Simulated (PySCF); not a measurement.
# COS: core binding energies at several levels of theory, part 3 of 4

PySCF 2.14.0. Atoms count from 0. The steps go on from the part before.

### 11 Core holes by ΔSCF: SCAN, X2C

What the job is given:

```
{"job": {"kind": "xps", "basis": "pcX-1"}, "charge": 0, "multiplicity": 1}
O     -1.145608     0.327298     0.127064
C     -0.009980     0.109479     0.117709
S      1.525395    -0.185618     0.105104
```

Level: delta-SCF UKS SCAN, pcX-1 on the ionised atom, pcseg-1 elsewhere, spin-free X2C.

The log of the run:

```text
ground state, core basis on atom 0 (O), 56 functions
  cycle   1  E = -512.44536815  |g| = 6.40e-01
  cycle   2  E = -511.86899011  |g| = 1.83e+00
  cycle   3  E = -512.48566679  |g| = 3.13e-01
  cycle   4  E = -512.51029039  |g| = 1.41e-01
  cycle   5  E = -512.51609405  |g| = 2.10e-02
  cycle   6  E = -512.51622239  |g| = 4.36e-03
  cycle   7  E = -512.51622554  |g| = 1.50e-03
  cycle   8  E = -512.51622729  |g| = 1.47e-04
  E(ground) = -512.53106073 Eh
hole in O 1s of atom 0
  cycle   1  E = -491.83066855  |g| = 2.22e+00
  cycle   2  E = -490.20223037  |g| = 2.54e+00
  cycle   3  E = -491.83812761  |g| = 1.04e+00
  cycle   4  E = -492.17382198  |g| = 8.99e-01
  cycle   5  E = -492.64368991  |g| = 1.18e-01
  cycle   6  E = -492.64919230  |g| = 4.74e-02
  cycle   7  E = -492.64993455  |g| = 1.83e-02
  cycle   8  E = -492.65011356  |g| = 3.87e-03
  cycle   9  E = -492.65012367  |g| = 1.09e-03
  cycle  10  E = -492.65012343  |g| = 3.73e-04
  E(ion) = -492.66884952 Eh   <S^2> = 0.7670   hole on atom = 1.000   binding energy = 540.478 eV
ground state, core basis on atom 1 (C), 56 functions
  cycle   1  E = -512.51129475  |g| = 3.53e-02
  cycle   2  E = -512.51025456  |g| = 6.67e-02
  cycle   3  E = -512.51138266  |g| = 2.22e-02
  cycle   4  E = -512.51150725  |g| = 1.22e-02
  cycle   5  E = -512.51153378  |g| = 1.80e-03
  cycle   6  E = -512.51153522  |g| = 1.53e-04
  E(ground) = -512.53040099 Eh
hole in C 1s of atom 1
  cycle   1  E = -501.10323773  |g| = 1.50e+00
  cycle   2  E = -498.84239435  |g| = 2.36e+00
  cycle   3  E = -500.26045326  |g| = 1.50e+00
  cycle   4  E = -501.44016383  |g| = 7.28e-01
  cycle   5  E = -501.64006946  |g| = 1.49e-01
  cycle   6  E = -501.64540656  |g| = 1.05e-01
  cycle   7  E = -501.65213074  |g| = 1.38e-02
  cycle   8  E = -501.65222411  |g| = 4.23e-03
  cycle   9  E = -501.65224211  |g| = 1.83e-03
  cycle  10  E = -501.65224565  |g| = 1.90e-03
  cycle  11  E = -501.65224759  |g| = 9.40e-04
  cycle  12  E = -501.65224798  |g| = 1.62e-04
  E(ion) = -501.67230204 Eh   <S^2> = 0.7944   hole on atom = 1.000   binding energy = 295.464 eV
ground state, core basis on atom 2 (S), 68 functions
  cycle   1  E = -512.65789134  |g| = 2.64e-01
  cycle   2  E = -512.65459149  |g| = 1.18e-01
  cycle   3  E = -512.64309464  |g| = 2.29e-01
  cycle   4  E = -512.65820036  |g| = 5.53e-02
  cycle   5  E = -512.65879629  |g| = 8.84e-03
  cycle   6  E = -512.65881539  |g| = 4.20e-04
  E(ground) = -512.66139772 Eh
hole in S 1s of atom 2
  cycle   1  E = -420.37971104  |g| = 5.07e+00
  cycle   2  E = -420.43415573  |g| = 2.28e+00
  cycle   3  E = -418.87314507  |g| = 2.22e+00
  cycle   4  E = -421.47985036  |g| = 4.11e-01
  cycle   5  E = -421.37677081  |g| = 6.98e-01
  cycle   6  E = -421.56799608  |g| = 4.68e-02
  cycle   7  E = -421.56892811  |g| = 1.04e-02
  cycle   8  E = -421.56897914  |g| = 2.34e-03
  cycle   9  E = -421.56898117  |g| = 6.79e-04
  cycle  10  E = -421.56898220  |g| = 3.10e-04
  E(ion) = -421.56532497 Eh   <S^2> = 0.7516   hole on atom = 1.000   binding energy = 2478.850 eV
hole in S 2p of atom 2
  cycle   1  E = -505.92897692  |g| = 1.50e+00
  cycle   2  E = -505.57793952  |g| = 1.47e+00
  cycle   3  E = -505.81255893  |g| = 1.07e+00
  cycle   4  E = -506.34236184  |g| = 5.42e-02
  cycle   5  E = -506.34282534  |g| = 1.56e-02
  cycle   6  E = -506.34292474  |g| = 5.98e-03
  cycle   7  E = -506.34293687  |g| = 3.97e-03
  cycle   8  E = -506.34294501  |g| = 8.51e-04
  cycle   9  E = -506.34294620  |g| = 3.75e-04
  E(ion) = -506.35283652 Eh   <S^2> = 0.7531   hole on atom = 1.001   binding energy = 171.665 eV
  2p3/2 = 171.069 eV   2p1/2 = 172.307 eV
```

Run time: 2.7 s. Hardware: 1 thread of Arm Neoverse V1, shared host; peak memory 0.34 GiB.

Binding energies by hole, beside the orbital energy of the ground state; the difference holds orbital relaxation and, for a density functional, its self-interaction error:

| hole | stands for | environment | ΔSCF (eV; 2p as the shell's mean) | −ε (eV) | ⟨S²⟩ | measured (eV) |
| --- | --- | --- | --- | --- | --- | --- |
| O1s on O0 | O0 | carbonyl oxygen | 540.48 | 518.8 | 0.767 | 540.30 |
| C1s on C1 | C1 | central carbon of a heterocumulene | 295.46 | 278.0 | 0.794 | 295.20 |
| S1s on S2 | S2 | thione sulfur | 2478.85 | 2416.0 | 0.752 | 2478.70 |
| S2p on S2 | S2 | thione sulfur | 171.48 | 159.2 | 0.753 | – |

Measured: gas; Zheng, Zhang, Jin, Southworth, Cheng, Phys. Chem. Chem. Phys. 2022, 24, 13587; gas; Reference energies for non-relativistic core ionization potentials, arXiv:2604.05920.

With the spin-orbit splitting: S2 2p3/2 171.07, 2p1/2 172.31 eV. The table gives each 2p level as the mean over the whole 2p shell (two parts 2p3/2, one part 2p1/2), which differs a little from the single hole in the log.

### 12 Core-electron binding energies: SCAN, X2C

What the job is given:

```
{"job": {"kind": "xps", "basis": "cc-pCVTZ"}, "charge": 0, "multiplicity": 1}
O     -1.145608     0.327298     0.127064
C     -0.009980     0.109479     0.117709
S      1.525395    -0.185618     0.105104
```

Level: delta-SCF UKS SCAN, cc-pCVTZ on the ionised atom, pcseg-1 elsewhere, spin-free X2C.

The log of the run:

```text
ground state, core basis on atom 0 (O), 75 functions
  cycle   1  E = -512.48455661  |g| = 6.57e-01
  cycle   2  E = -511.85094126  |g| = 1.91e+00
  cycle   3  E = -512.52810463  |g| = 3.15e-01
  cycle   4  E = -512.55196140  |g| = 1.54e-01
  cycle   5  E = -512.55893534  |g| = 2.27e-02
  cycle   6  E = -512.55907660  |g| = 4.94e-03
  cycle   7  E = -512.55908528  |g| = 1.60e-03
  cycle   8  E = -512.55908509  |g| = 1.59e-04
  E(ground) = -512.57400300 Eh
hole in O 1s of atom 0
  cycle   1  E = -491.86886740  |g| = 2.22e+00
  cycle   2  E = -490.22489538  |g| = 2.56e+00
  cycle   3  E = -491.88886728  |g| = 1.04e+00
  cycle   4  E = -492.19656981  |g| = 9.18e-01
  cycle   5  E = -492.68698794  |g| = 1.22e-01
  cycle   6  E = -492.69271442  |g| = 4.90e-02
  cycle   7  E = -492.69347067  |g| = 1.98e-02
  cycle   8  E = -492.69368193  |g| = 4.22e-03
  cycle   9  E = -492.69369158  |g| = 1.22e-03
  cycle  10  E = -492.69369357  |g| = 4.19e-04
  E(ion) = -492.71211398 Eh   <S^2> = 0.7678   hole on atom = 1.000   binding energy = 540.470 eV
ground state, core basis on atom 1 (C), 75 functions
  cycle   1  E = -512.53944775  |g| = 8.17e-02
  cycle   2  E = -512.53033731  |g| = 2.23e-01
  cycle   3  E = -512.54055729  |g| = 2.18e-02
  cycle   4  E = -512.54070404  |g| = 5.69e-03
  cycle   5  E = -512.54071193  |g| = 9.52e-04
  cycle   6  E = -512.54071338  |g| = 1.18e-04
  E(ground) = -512.55966620 Eh
hole in C 1s of atom 1
  cycle   1  E = -501.13142180  |g| = 1.50e+00
  cycle   2  E = -498.88499775  |g| = 2.37e+00
  cycle   3  E = -500.35988475  |g| = 1.47e+00
  cycle   4  E = -501.45906528  |g| = 7.39e-01
  cycle   5  E = -501.67256692  |g| = 1.30e-01
  cycle   6  E = -501.67446485  |g| = 1.04e-01
  cycle   7  E = -501.68095802  |g| = 1.89e-02
  cycle   8  E = -501.68112216  |g| = 6.21e-03
  cycle   9  E = -501.68115205  |g| = 1.75e-03
  cycle  10  E = -501.68115563  |g| = 2.24e-03
  cycle  11  E = -501.68115820  |g| = 1.11e-03
  cycle  12  E = -501.68115830  |g| = 1.39e-04
  E(ion) = -501.70114378 Eh   <S^2> = 0.7962   hole on atom = 1.000   binding energy = 295.475 eV
ground state, core basis on atom 2 (S), 87 functions
  cycle   1  E = -512.57693062  |g| = 1.17e-01
  cycle   2  E = -512.57321013  |g| = 1.30e-01
  cycle   3  E = -512.57595148  |g| = 8.42e-02
  cycle   4  E = -512.57763164  |g| = 3.70e-02
  cycle   5  E = -512.57792995  |g| = 4.80e-03
  cycle   6  E = -512.57793574  |g| = 5.99e-04
  cycle   7  E = -512.57793475  |g| = 7.03e-05
  E(ground) = -512.58167808 Eh
hole in S 1s of atom 2
  cycle   1  E = -420.34492878  |g| = 4.81e+00
  cycle   2  E = -420.25651423  |g| = 2.35e+00
  cycle   3  E = -418.67387509  |g| = 2.27e+00
  cycle   4  E = -421.42526434  |g| = 4.67e-01
  cycle   5  E = -421.30609446  |g| = 7.55e-01
  cycle   6  E = -421.52864719  |g| = 3.17e-02
  cycle   7  E = -421.52908495  |g| = 1.01e-02
  cycle   8  E = -421.52911850  |g| = 3.43e-03
  cycle   9  E = -421.52912161  |g| = 6.08e-04
  cycle  10  E = -421.52912461  |g| = 2.74e-04
  E(ion) = -421.52663930 Eh   <S^2> = 0.7517   hole on atom = 1.000   binding energy = 2477.734 eV
hole in S 2p of atom 2
  cycle   1  E = -505.85149306  |g| = 1.54e+00
  cycle   2  E = -505.39967016  |g| = 1.54e+00
  cycle   3  E = -505.66261029  |g| = 1.13e+00
  cycle   4  E = -506.26844251  |g| = 6.67e-02
  cycle   5  E = -506.26893013  |g| = 3.93e-02
  cycle   6  E = -506.26891002  |g| = 3.74e-02
  cycle   7  E = -506.26959503  |g| = 2.20e-03
  cycle   8  E = -506.26959908  |g| = 8.71e-04
  cycle   9  E = -506.26960113  |g| = 4.38e-04
  E(ion) = -506.28145908 Eh   <S^2> = 0.7533   hole on atom = 1.001   binding energy = 171.438 eV
  2p3/2 = 170.883 eV   2p1/2 = 172.104 eV
```

Run time: 4.3 s. Hardware: 1 thread of Arm Neoverse V1, shared host; peak memory 0.34 GiB.

Binding energies by hole, beside the orbital energy of the ground state; the difference holds orbital relaxation and, for a density functional, its self-interaction error:

| hole | stands for | environment | ΔSCF (eV; 2p as the shell's mean) | −ε (eV) | ⟨S²⟩ | measured (eV) |
| --- | --- | --- | --- | --- | --- | --- |
| O1s on O0 | O0 | carbonyl oxygen | 540.47 | 519.0 | 0.768 | 540.30 |
| C1s on C1 | C1 | central carbon of a heterocumulene | 295.48 | 278.1 | 0.796 | 295.20 |
| S1s on S2 | S2 | thione sulfur | 2477.73 | 2414.8 | 0.752 | 2478.70 |
| S2p on S2 | S2 | thione sulfur | 171.29 | 159.2 | 0.753 | – |

Measured: gas; Zheng, Zhang, Jin, Southworth, Cheng, Phys. Chem. Chem. Phys. 2022, 24, 13587; gas; Reference energies for non-relativistic core ionization potentials, arXiv:2604.05920.

With the spin-orbit splitting: S2 2p3/2 170.88, 2p1/2 172.10 eV. The table gives each 2p level as the mean over the whole 2p shell (two parts 2p3/2, one part 2p1/2), which differs a little from the single hole in the log.

### 13 Core holes by ΔSCF: SCAN, X2C

What the job is given:

```
{"job": {"kind": "xps", "basis": "def2-TZVP"}, "charge": 0, "multiplicity": 1}
O     -1.145608     0.327298     0.127064
C     -0.009980     0.109479     0.117709
S      1.525395    -0.185618     0.105104
```

Method: delta-SCF UKS SCAN, def2-TZVP on the ionised atom, pcseg-1 elsewhere, spin-free X2C.

The log of the run:

```text
ground state, core basis on atom 0 (O), 63 functions
  cycle   1  E = -512.48601060  |g| = 6.47e-01
  cycle   2  E = -511.85529553  |g| = 1.89e+00
  cycle   3  E = -512.52979943  |g| = 3.07e-01
  cycle   4  E = -512.55259503  |g| = 1.52e-01
  cycle   5  E = -512.55946776  |g| = 2.22e-02
  cycle   6  E = -512.55960693  |g| = 4.62e-03
  cycle   7  E = -512.55961490  |g| = 1.44e-03
  cycle   8  E = -512.55961471  |g| = 1.61e-04
  E(ground) = -512.57501698 Eh
hole in O 1s of atom 0
  cycle   1  E = -491.87078174  |g| = 2.14e+00
  cycle   2  E = -490.27259329  |g| = 2.36e+00
  cycle   3  E = -491.81844552  |g| = 1.07e+00
  cycle   4  E = -492.30997091  |g| = 7.92e-01
  cycle   5  E = -492.66763694  |g| = 1.39e-01
  cycle   6  E = -492.67427072  |g| = 5.35e-02
  cycle   7  E = -492.67528022  |g| = 1.87e-02
  cycle   8  E = -492.67548474  |g| = 3.23e-03
  cycle   9  E = -492.67549426  |g| = 9.66e-04
  cycle  10  E = -492.67549502  |g| = 4.21e-04
  E(ion) = -492.69429420 Eh   <S^2> = 0.7676   hole on atom = 1.000   binding energy = 540.982 eV
ground state, core basis on atom 1 (C), 63 functions
  cycle   1  E = -512.53819301  |g| = 9.10e-02
  cycle   2  E = -512.52652491  |g| = 2.49e-01
  cycle   3  E = -512.53957345  |g| = 2.45e-02
  cycle   4  E = -512.53976378  |g| = 5.64e-03
  cycle   5  E = -512.53977027  |g| = 1.01e-03
  cycle   6  E = -512.53976968  |g| = 2.06e-04
  E(ground) = -512.55915680 Eh
hole in C 1s of atom 1
  cycle   1  E = -501.13296093  |g| = 1.46e+00
  cycle   2  E = -498.97136623  |g| = 2.19e+00
  cycle   3  E = -500.30528197  |g| = 1.48e+00
  cycle   4  E = -501.47683392  |g| = 7.05e-01
  cycle   5  E = -501.65686142  |g| = 1.45e-01
  cycle   6  E = -501.66384680  |g| = 8.00e-02
  cycle   7  E = -501.66754578  |g| = 1.53e-02
  cycle   8  E = -501.66767410  |g| = 3.90e-03
  cycle   9  E = -501.66768939  |g| = 2.30e-03
  cycle  10  E = -501.66769362  |g| = 1.76e-03
  cycle  11  E = -501.66769539  |g| = 3.99e-04
  E(ion) = -501.68782628 Eh   <S^2> = 0.7900   hole on atom = 1.000   binding energy = 295.824 eV
ground state, core basis on atom 2 (S), 65 functions
  cycle   1  E = -512.54981234  |g| = 6.67e-02
  cycle   2  E = -512.54460269  |g| = 1.45e-01
  cycle   3  E = -512.55087644  |g| = 2.41e-02
  cycle   4  E = -512.55093470  |g| = 1.81e-02
  cycle   5  E = -512.55100562  |g| = 1.05e-03
  cycle   6  E = -512.55100618  |g| = 2.32e-04
  E(ground) = -512.55629461 Eh
hole in S 1s of atom 2
  cycle   1  E = -420.25449358  |g| = 3.44e+00
  cycle   2  E = -420.12965300  |g| = 1.98e+00
  cycle   3  E = -419.11682955  |g| = 2.02e+00
  cycle   4  E = -421.22813698  |g| = 4.27e-01
  cycle   5  E = -421.16320854  |g| = 5.87e-01
  cycle   6  E = -421.30823898  |g| = 1.37e-02
  cycle   7  E = -421.30830292  |g| = 5.19e-03
  cycle   8  E = -421.30831448  |g| = 2.14e-03
  cycle   9  E = -421.30831814  |g| = 5.73e-04
  cycle  10  E = -421.30831879  |g| = 2.94e-04
  E(ion) = -421.30895521 Eh   <S^2> = 0.7516   hole on atom = 1.000   binding energy = 2482.967 eV
hole in S 2p of atom 2
  cycle   1  E = -505.81880212  |g| = 1.45e+00
  cycle   2  E = -505.37512985  |g| = 1.46e+00
  cycle   3  E = -505.63353051  |g| = 1.12e+00
  cycle   4  E = -506.22469660  |g| = 4.07e-02
  cycle   5  E = -506.22509234  |g| = 2.36e-02
  cycle   6  E = -506.22508554  |g| = 2.23e-02
  cycle   7  E = -506.22535000  |g| = 1.85e-03
  cycle   8  E = -506.22535408  |g| = 7.36e-04
  cycle   9  E = -506.22535418  |g| = 3.67e-04
  E(ion) = -506.23861444 Eh   <S^2> = 0.7532   hole on atom = 1.001   binding energy = 171.913 eV
  2p3/2 = 171.352 eV   2p1/2 = 172.566 eV
```

It took 3.1 s on 1 thread of Arm Neoverse V1, shared host; peak memory 0.34 GiB.

The holes in one table. −ε is the ground-state orbital energy:

| hole | stands for | environment | ΔSCF (eV; 2p as the shell's mean) | −ε (eV) | ⟨S²⟩ | measured (eV) |
| --- | --- | --- | --- | --- | --- | --- |
| O1s on O0 | O0 | carbonyl oxygen | 540.98 | 518.9 | 0.768 | 540.30 |
| C1s on C1 | C1 | central carbon of a heterocumulene | 295.82 | 278.0 | 0.790 | 295.20 |
| S1s on S2 | S2 | thione sulfur | 2482.97 | 2417.2 | 0.752 | 2478.70 |
| S2p on S2 | S2 | thione sulfur | 171.76 | 159.3 | 0.753 | – |

Measured: gas; Zheng, Zhang, Jin, Southworth, Cheng, Phys. Chem. Chem. Phys. 2022, 24, 13587; gas; Reference energies for non-relativistic core ionization potentials, arXiv:2604.05920.

With the spin-orbit splitting: S2 2p3/2 171.35, 2p1/2 172.57 eV. The table gives each 2p level as the mean over the whole 2p shell (two parts 2p3/2, one part 2p1/2), which differs a little from the single hole in the log.

### 14 Core holes by ΔSCF: SCAN, X2C

What the job is given:

```
{"job": {"kind": "xps", "basis": "unc-def2-TZVP"}, "charge": 0, "multiplicity": 1}
O     -1.145608     0.327298     0.127064
C     -0.009980     0.109479     0.117709
S      1.525395    -0.185618     0.105104
```

Level: delta-SCF UKS SCAN, unc-def2-TZVP on the ionised atom, pcseg-1 elsewhere, spin-free X2C.

The log of the run:

```text
ground state, core basis on atom 0 (O), 78 functions
  cycle   1  E = -512.49028707  |g| = 6.59e-01
  cycle   2  E = -511.84666364  |g| = 1.92e+00
  cycle   3  E = -512.53449269  |g| = 3.14e-01
  cycle   4  E = -512.55725404  |g| = 1.62e-01
  cycle   5  E = -512.56499898  |g| = 2.28e-02
  cycle   6  E = -512.56512786  |g| = 6.84e-03
  cycle   7  E = -512.56514058  |g| = 1.79e-03
  cycle   8  E = -512.56514207  |g| = 1.78e-04
  E(ground) = -512.58029026 Eh
hole in O 1s of atom 0
  cycle   1  E = -491.87331898  |g| = 2.22e+00
  cycle   2  E = -490.23207178  |g| = 2.58e+00
  cycle   3  E = -491.90303623  |g| = 1.04e+00
  cycle   4  E = -492.20180128  |g| = 9.22e-01
  cycle   5  E = -492.69701195  |g| = 1.17e-01
  cycle   6  E = -492.70215598  |g| = 4.66e-02
  cycle   7  E = -492.70283516  |g| = 1.91e-02
  cycle   8  E = -492.70302719  |g| = 3.94e-03
  cycle   9  E = -492.70303796  |g| = 1.15e-03
  cycle  10  E = -492.70303948  |g| = 4.35e-04
  E(ion) = -492.72130792 Eh   <S^2> = 0.7680   hole on atom = 1.000   binding energy = 540.390 eV
ground state, core basis on atom 1 (C), 78 functions
  cycle   1  E = -512.54077344  |g| = 1.44e-01
  cycle   2  E = -512.52848333  |g| = 2.57e-01
  cycle   3  E = -512.54065277  |g| = 8.46e-02
  cycle   4  E = -512.54183361  |g| = 4.55e-02
  cycle   5  E = -512.54245087  |g| = 2.47e-03
  cycle   6  E = -512.54245569  |g| = 4.22e-04
  E(ground) = -512.56150853 Eh
hole in C 1s of atom 1
  cycle   1  E = -501.13214513  |g| = 1.50e+00
  cycle   2  E = -498.87826229  |g| = 2.39e+00
  cycle   3  E = -500.36297319  |g| = 1.47e+00
  cycle   4  E = -501.45778732  |g| = 7.45e-01
  cycle   5  E = -501.67666388  |g| = 1.26e-01
  cycle   6  E = -501.67732571  |g| = 1.06e-01
  cycle   7  E = -501.68402051  |g| = 2.10e-02
  cycle   8  E = -501.68421548  |g| = 7.05e-03
  cycle   9  E = -501.68425321  |g| = 1.64e-03
  cycle  10  E = -501.68425653  |g| = 2.37e-03
  cycle  11  E = -501.68425723  |g| = 1.19e-03
  cycle  12  E = -501.68425898  |g| = 2.02e-04
  E(ion) = -501.70436751 Eh   <S^2> = 0.7966   hole on atom = 1.000   binding energy = 295.438 eV
ground state, core basis on atom 2 (S), 91 functions
  cycle   1  E = -512.67675185  |g| = 2.63e-01
  cycle   2  E = -512.67293812  |g| = 1.29e-01
  cycle   3  E = -512.66268143  |g| = 2.28e-01
  cycle   4  E = -512.67706331  |g| = 5.66e-02
  cycle   5  E = -512.67769294  |g| = 1.22e-02
  cycle   6  E = -512.67772836  |g| = 1.18e-03
  cycle   7  E = -512.67772735  |g| = 1.82e-04
  E(ground) = -512.68109901 Eh
hole in S 1s of atom 2
  cycle   1  E = -420.40252873  |g| = 5.07e+00
  cycle   2  E = -420.31087902  |g| = 2.38e+00
  cycle   3  E = -418.53997067  |g| = 2.34e+00
  cycle   4  E = -421.48038303  |g| = 4.72e-01
  cycle   5  E = -421.33786054  |g| = 8.11e-01
  cycle   6  E = -421.59272969  |g| = 4.36e-02
  cycle   7  E = -421.59354286  |g| = 1.57e-02
  cycle   8  E = -421.59362867  |g| = 3.91e-03
  cycle   9  E = -421.59363483  |g| = 7.69e-04
  cycle  10  E = -421.59363605  |g| = 3.35e-04
  E(ion) = -421.59042700 Eh   <S^2> = 0.7516   hole on atom = 1.000   binding energy = 2478.703 eV
hole in S 2p of atom 2
  cycle   1  E = -505.95305095  |g| = 1.53e+00
  cycle   2  E = -505.49351606  |g| = 1.56e+00
  cycle   3  E = -505.78631467  |g| = 1.12e+00
  cycle   4  E = -506.36956973  |g| = 7.71e-02
  cycle   5  E = -506.37025203  |g| = 3.13e-02
  cycle   6  E = -506.37013577  |g| = 3.34e-02
  cycle   7  E = -506.37067226  |g| = 2.98e-03
  cycle   8  E = -506.37067753  |g| = 1.01e-03
  cycle   9  E = -506.37067771  |g| = 5.20e-04
  cycle  10  E = -506.37067903  |g| = 2.71e-04
  E(ion) = -506.38161007 Eh   <S^2> = 0.7533   hole on atom = 1.001   binding energy = 171.418 eV
  2p3/2 = 170.854 eV   2p1/2 = 172.089 eV
```

It took 4 s on 1 thread of Arm Neoverse V1, shared host; peak memory 0.34 GiB.

The holes in one table. −ε is the ground-state orbital energy:

| hole | stands for | environment | ΔSCF (eV; 2p as the shell's mean) | −ε (eV) | ⟨S²⟩ | measured (eV) |
| --- | --- | --- | --- | --- | --- | --- |
| O1s on O0 | O0 | carbonyl oxygen | 540.39 | 519.0 | 0.768 | 540.30 |
| C1s on C1 | C1 | central carbon of a heterocumulene | 295.44 | 278.1 | 0.797 | 295.20 |
| S1s on S2 | S2 | thione sulfur | 2478.70 | 2416.0 | 0.752 | 2478.70 |
| S2p on S2 | S2 | thione sulfur | 171.27 | 159.1 | 0.753 | – |

Measured: gas; Zheng, Zhang, Jin, Southworth, Cheng, Phys. Chem. Chem. Phys. 2022, 24, 13587; gas; Reference energies for non-relativistic core ionization potentials, arXiv:2604.05920.

With the spin-orbit splitting: S2 2p3/2 170.85, 2p1/2 172.09 eV. The table gives each 2p level as the mean over the whole 2p shell (two parts 2p3/2, one part 2p1/2), which differs a little from the single hole in the log.

(Continued in part 4 of 4.)
